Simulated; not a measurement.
Results of r²SCAN (plane waves, PAW) for rock-salt BaO.

Numerical settings: plane-wave cutoff 560 eV, 10×10×10 k mesh, Fermi–Dirac smearing 0.01 eV, scalar-relativistic PAW data made under PBE.

Pressure at four volumes; x = ln(V/21.299 Å³). One pressure is withheld.

```
V (Å³/atom)        x  P (GPa)
-----------  -------  -------
20.022       -0.0618        ?
20.447       -0.0408     3.39
21.299        0.0000     0.00
22.577        0.0583    -3.87
```

Q: Pass a parabola P(x) through the three rows shown, estimate the bulk modulus and its pressure derivative near zero pressure, and predict the withheld pressure.

A: Slopes between the rows: (0.00 − (3.39))/(0.0000 − (-0.0408)) = -83.09 and (-3.87 − (0.00))/(0.0583 − (0.0000)) = -66.38 GPa. Their difference over the span 0.0991 is c = 16.71/0.0991 = 168.6 GPa, so P(x) = 3.39 + (-83.09)(x − (-0.0408)) + 168.6 (x − (-0.0408))(x − (0.0000)). At the middle row B = −dP/dx = −[-83.09 + 168.6 × 0.0408] = 76.2 GPa, and B′ = dB/dP = 2c/B = 4.4. At x = -0.0618 the parabola gives 5.35 GPa; the run gives 5.40 GPa. The Birch–Murnaghan fit to the energies at all volumes has B0 = 75.8 GPa and B′ = 4.5.

Measured, for comparison: bulk modulus 74.1 GPa (300 K, not corrected to a static lattice; as tabulated in Santana et al. (2016), arXiv:1608.06321). Computed (rounded) less measured: bulk modulus +2 %. A static lattice is as a rule a little smaller and stiffer than an uncorrected measurement, which narrows the difference in the bulk modulus and would widen misses of the other sign.

Spin–orbit coupling is not included.
